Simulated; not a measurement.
# Al2 (triplet): correlated methods under varied settings at distance Al1–Al2 = 2.179 Å, part 2 of 2

Gaussian basis; the settings change from run to run. The steps go on from the part before.

### Step 6. BCCD on UHF/cc-pVTZ-DK

The input, in.yaml:

```yaml
crystal:
  periodic: [false, false, false]
  atoms:
    - {symbol: Al, position_ang: [0.000000, 0.000000, 0.000000]}
    - {symbol: Al, position_ang: [0.000000, 0.000000, 2.179000]}
basis:
  gaussian: {orbitals: cc-pVTZ-DK}
magnetization: {spin_polarized: true, initial_magnetization: 2}
correlation: {method: bccd, electrons: outside_noble_gas, diis_vectors: 2}
scf: {lower_state_search: light}
output: {forces: true}
```

The run is started by

```
dft run in.yaml --threads 1 --pin off --events-out ev --progress --plain --max-ram 2393MiB
```

Output, cut to the lines that bear on the results:

```text
Functional definition: HF
  name "HF"
  cite "Fock, Z. Phys. 61, 126 (1930) doi:10.1007/BF01340294"
  parent pbe
[...]
442 factors; integrals over basis functions are off by at most 8.3e-4 eV
[...]
mean field -13187.50268260 eV, -484.6317847753 hartree, gradient 2.9e-6 eV, S^2 2.568186; 27 other end points of the search recorded, 0 dependent functions left out
determinant -13187.50268260 eV, -484.6317847753 hartree, with singles and doubles -13190.83259594 eV, -484.7541568334 hartree
determinant -13186.96777316 eV, -484.6121272159 hartree, with singles and doubles -13190.38633351 eV, -484.7377569917 hartree
determinant -13186.26300708 eV, -484.5862275402 hartree, with singles and doubles -13189.02019263 eV, -484.6875522402 hartree
determinant -13185.36103954 eV, -484.5530808442 hartree, with singles and doubles -13188.46079238 eV, -484.6669946602 hartree
[...]
determinant -13186.96777316 eV, -484.6121272159 hartree, with singles and doubles -13190.30484533 eV, -484.7347623560 hartree
10 core orbitals not correlated: weight in the atoms' cores, before any rotation towards them, 1.000 or more for the frozen orbitals, at most 0.000 for the correlated occupied ones
reference -13187.50268260 eV, -484.6317847753 hartree; 4, 2 occupied and 54, 56 virtual orbitals, 442 factors
second order -2.40128350 eV of doubles, -0.00000000 eV of singles
cycle   1  -3.36880198 eV  change   -6.3e-2 eV  update   7.1e-2
[...]
cycle  42  -3.33874769 eV  change    5.4e-8 eV  update   1.4e-7
WARN: the results are in doubt because among natural orbitals full CI differs from the method by -0.097 eV
[...]
Total energy: -13190.84143029 eV, -484.7544814899 hartree
Relativity: scalar
Atom 0 at     0.000000     0.000000     0.000000 Å, force     0.000000    -0.000000    -3.385647 eV/Å
Atom 1 at     0.000000     0.000000     2.179000 Å, force    -0.000000     0.000000     3.385647 eV/Å
Dipole moment:    -0.000000    -0.000000     0.000324 e Å
In doubt: among natural orbitals full CI differs from the method by -0.097 eV
```

It took 20 s on 1 thread of Arm Neoverse V1, shared host; peak memory 0.3 GiB.

From the report: ⟨S²⟩ of the determinant 2.568 (pure triplet: 2.00); correlation -3.3387 eV; largest double amplitude 0.16. The determinant is far from a pure spin state, so its energy mixes those of several spin states (harmless only where they are near-degenerate, as at dissociation). The program marks this result as in doubt; its last lines say why.

### Step 7. CCSDT(Q)/B/def2-mTZVP

The input, in.yaml:

```yaml
crystal:
  periodic: [false, false, false]
  atoms:
    - {symbol: Al, position_ang: [0.000000, 0.000000, 0.000000]}
    - {symbol: Al, position_ang: [0.000000, 0.000000, 2.179000]}
basis:
  gaussian: {orbitals: def2-mTZVP}
magnetization: {spin_polarized: true, initial_magnetization: 2}
hamiltonian: {xc: {name: PBE0}}
correlation: {method: ccsdt_q_b, electrons: outside_noble_gas}
scf: {lower_state_search: off}
```

Launched as before.

Output, cut to the lines that bear on the results:

```text
Functional definition: PBE0
  name "PBE0"
  cite "Adamo & Barone, J. Chem. Phys. 110, 6158 (1999) doi:10.1063/1.478522"
  cite "Perdew, Burke & Ernzerhof, Phys. Rev. Lett. 77, 3865 (1996) doi:10.1103/PhysRevLett.77.3865"
  parent pbe
[...]
640 factors; integrals over basis functions are off by at most 1.7e-7 eV
[...]
mean field -13184.68794424 eV, -484.5283450483 hartree, gradient 5.9e-6 eV, S^2 2.007330; 0 other end points of the search recorded, 0 dependent functions left out
10 core orbitals not correlated: weight in the atoms' cores, before any rotation towards them, 1.000 or more for the frozen orbitals, at most 0.000 for the correlated occupied ones
reference -13162.84181929 eV, -483.7255147644 hartree; 4, 2 occupied and 30, 32 virtual orbitals, 640 factors
second order -2.45446570 eV of doubles, -0.09017499 eV of singles
cycle   1  -2.83165738 eV  change   -2.9e-1 eV  update   9.2e-2
[...]
cycle  15  -3.24399724 eV  change    1.3e-7 eV  update   4.3e-7
perturbative correction -0.01559719 eV, -0.0005731861 hartree
Total energy: -13166.10141372 eV, -483.8453026502 hartree
Checks for a lower state left out: stability, starts, cluster_reference, orbital_swaps, neighbouring_geometries, increment
```

It took 4.6 s on 1 thread of Arm Neoverse V1, shared host.

From the report: ⟨S²⟩ of the determinant 2.007 (pure triplet: 2.00); correlation -3.2596 eV; T1 0.011; largest double amplitude 0.19. The orbitals are Kohn-Sham ones, so correlation energy and T1 don't compare with those on Hartree-Fock orbitals.

### Step 8. BCCD(T)/cc-pVTZ

The input, in.yaml:

```yaml
crystal:
  periodic: [false, false, false]
  atoms:
    - {symbol: Al, position_ang: [0.000000, 0.000000, 0.000000]}
    - {symbol: Al, position_ang: [0.000000, 0.000000, 2.179000]}
basis:
  gaussian: {orbitals: cc-pVTZ}
magnetization: {spin_polarized: true, initial_magnetization: 2}
hamiltonian: {xc: {name: PBE}}
correlation: {method: bccd_t, electrons: outside_noble_gas}
scf: {omitted_lower_state_checks: [cluster_reference]}
```

The command is unchanged.

Output, cut to the lines that bear on the results:

```text
Functional definition: PBE
  name "PBE"
  cite "Perdew, Burke & Ernzerhof, Phys. Rev. Lett. 77, 3865 (1996) doi:10.1103/PhysRevLett.77.3865"
  parent pbe
[...]
442 factors; integrals over basis functions are off by at most 8.3e-4 eV
[...]
mean field -13184.04150443 eV, -484.5045888236 hartree, gradient 1.7e-6 eV, S^2 2.008699; 9 other end points of the search recorded, 0 dependent functions left out
10 core orbitals not correlated: weight in the atoms' cores, before any rotation towards them, 1.000 or more for the frozen orbitals, at most 0.000 for the correlated occupied ones
reference -13163.22576655 eV, -483.7396245660 hartree; 4, 2 occupied and 54, 56 virtual orbitals, 442 factors
second order -3.16182296 eV of doubles, -0.14739288 eV of singles
cycle   1  -3.55215977 eV  change   -2.5e-1 eV  update   7.5e-2
[...]
cycle  11  -3.72901011 eV  change    2.6e-7 eV  update   3.4e-6
perturbative correction -0.27823075 eV, -0.0102247915 hartree
Total energy: -13167.23300742 eV, -483.8868879514 hartree
Checks for a lower state left out: cluster_reference
```

Wall time 7 s (1 thread of Arm Neoverse V1, shared host).

From the report: ⟨S²⟩ of the determinant 2.009 (pure triplet: 2.00); correlation -4.0072 eV; largest double amplitude 0.16.

### Step 9. BCCD(T) on ROHF/def2-SVP

The input, in.yaml:

```yaml
crystal:
  periodic: [false, false, false]
  atoms:
    - {symbol: Al, position_ang: [0.000000, 0.000000, 0.000000]}
    - {symbol: Al, position_ang: [0.000000, 0.000000, 2.179000]}
basis:
  gaussian: {orbitals: def2-SVP, fitting: {mean_field: def2-universal-jkfit}}
magnetization: {spin_polarized: false, initial_magnetization: 2}
correlation: {method: bccd_t, electrons: outside_noble_gas}
scf: {omitted_lower_state_checks: [cluster_reference]}
```

Launched as before.

Output, cut to the lines that bear on the results:

```text
Functional definition: HF
  name "HF"
  cite "Fock, Z. Phys. 61, 126 (1930) doi:10.1007/BF01340294"
  parent pbe
[...]
256 factors; integrals over basis functions are off by at most 8.7e-3 eV
[...]
mean field -13158.61394775 eV, -483.5701433509 hartree, gradient 2.2e-6 eV, S^2 2.000000; 7 other end points of the search recorded, 0 dependent functions left out
10 core orbitals not correlated: weight in the atoms' cores, before any rotation towards them, 1.000 or more for the frozen orbitals, at most 0.000 for the correlated occupied ones
reference -13158.61394775 eV, -483.5701433509 hartree; 4, 2 occupied and 22, 24 virtual orbitals, 256 factors
second order -2.52572705 eV of doubles, -0.04807764 eV of singles
cycle   1  -3.01883448 eV  change   -4.4e-1 eV  update   8.3e-2
[...]
cycle  11  -3.20583837 eV  change   -1.2e-6 eV  update   3.9e-6
perturbative correction -0.21120193 eV, -0.0077615278 hartree
Total energy: -13162.03098805 eV, -483.6957172658 hartree
Checks for a lower state left out: cluster_reference
```

Run time: 0.81 s. Hardware: 1 thread of Arm Neoverse V1, shared host.

From the report: correlation -3.4170 eV; largest double amplitude 0.18.

### Step 10. BCCD/6-31G

The input, in.yaml:

```yaml
crystal:
  periodic: [false, false, false]
  atoms:
    - {symbol: Al, position_ang: [0.000000, 0.000000, 0.000000]}
    - {symbol: Al, position_ang: [0.000000, 0.000000, 2.179000]}
basis:
  gaussian: {orbitals: 6-31G}
magnetization: {spin_polarized: false, initial_magnetization: 2}
hamiltonian: {xc: {name: r2SCAN}}
correlation: {method: bccd, electrons: outside_noble_gas}
output: {forces: true}
```

Launched as before.

Output, cut to the lines that bear on the results:

```text
Functional definition: r2SCAN
  name "r2SCAN"
  cite "Furness, Kaplan, Ning, Perdew & Sun, J. Phys. Chem. Lett. 11, 8208 (2020) doi:10.1021/acs.jpclett.0c02405"
  cite "Furness, Kaplan, Ning, Perdew & Sun, J. Phys. Chem. Lett. 11, 9248 (2020) doi:10.1021/acs.jpclett.0c03077"
  parent r2scan
[...]
276 factors; integrals over basis functions are off by at most 9.0e-5 eV
[...]
mean field -13188.03739227 eV, -484.6514349933 hartree, gradient 1.6e-6 eV, S^2 2.000000; 8 other end points of the search recorded, 0 dependent functions left out
[...]
unrestricted determinant -13162.04411959 eV, -483.6961998411 hartree, S^2 2.6014
10 core orbitals not correlated: weight in the atoms' cores, before any rotation towards them, 1.000 or more for the frozen orbitals, at most 0.000 for the correlated occupied ones
reference -13161.53787869 eV, -483.6775958312 hartree; 4, 2 occupied and 12, 14 virtual orbitals, 276 factors
second order -1.85266178 eV of doubles, -0.12391900 eV of singles
cycle   1  -2.26737926 eV  change   -2.9e-1 eV  update   8.1e-2
[...]
cycle  13  -2.45773517 eV  change    2.7e-8 eV  update   2.9e-7
WARN: the results are in doubt because among natural orbitals full CI differs from the method by -0.117 eV
[...]
Total energy: -13163.99561386 eV, -483.7679159328 hartree
Atom 0 at     0.000000     0.000000     0.000000 Å, force    -0.000000     0.000000    -4.310055 eV/Å
Atom 1 at     0.000000     0.000000     2.179000 Å, force     0.000000    -0.000000     4.310055 eV/Å
Dipole moment:    -0.000000    -0.000000    -0.000000 e Å
In doubt: among natural orbitals full CI differs from the method by -0.117 eV
```

Wall time 8 s (1 thread of Arm Neoverse V1, shared host).

From the report: correlation -2.4577 eV; largest double amplitude 0.19. The program marks this result as in doubt; its last lines say why.

### Step 11. All runs side by side

Where basis and cores are those of an earlier FCI/cc-pVDZ run (-13166.6912 eV), and the state is the same kind, the miss against it is given. † marks a result that the program doubts.

```
                                   level         correlated  functions  energy (eV)  from FCI (meV)    time
                  CCSDT(Q) on ROHF/6-31G  outside noble gas         26  -13164.2027                   3.6 s
                     MP2 on ROHF/cc-pVDZ            valence         36  -13165.7600           931.2   1.6 s
                 CCSDT on ROHF/def2-SVPD            valence         48  -13162.3073                    15 s
               CCSDT on ROHF/aug-cc-pVDZ            valence         54  -13166.7427                    18 s
                BCCD on UHF/cc-pVTZ-DK †  outside noble gas         68  -13190.8414                    20 s
CCSDT(Q)/B/def2-mTZVP (on PBE0 orbitals)  outside noble gas         44  -13166.1014                   4.6 s
       BCCD(T)/cc-pVTZ (on PBE orbitals)  outside noble gas         68  -13167.2330                     7 s
                BCCD(T) on ROHF/def2-SVP  outside noble gas         36  -13162.0310                  0.81 s
       BCCD/6-31G (on r2SCAN orbitals) †  outside noble gas         26  -13163.9956                     8 s
```

### Step 12. Summary of results

What follows sums up all 2 parts.

```
quantity                             value
    runs                                 9
quickest  BCCD(T) on ROHF/def2-SVP, 0.81 s
 slowest    BCCD on UHF/cc-pVTZ-DK †, 20 s
```

Total energies in different bases, with other cores or another treatment of relativity can't be set against each other. BCCD on UHF/cc-pVTZ-DK † took 24 times as long as BCCD(T) on ROHF/def2-SVP; the jobs differ in more than the method.
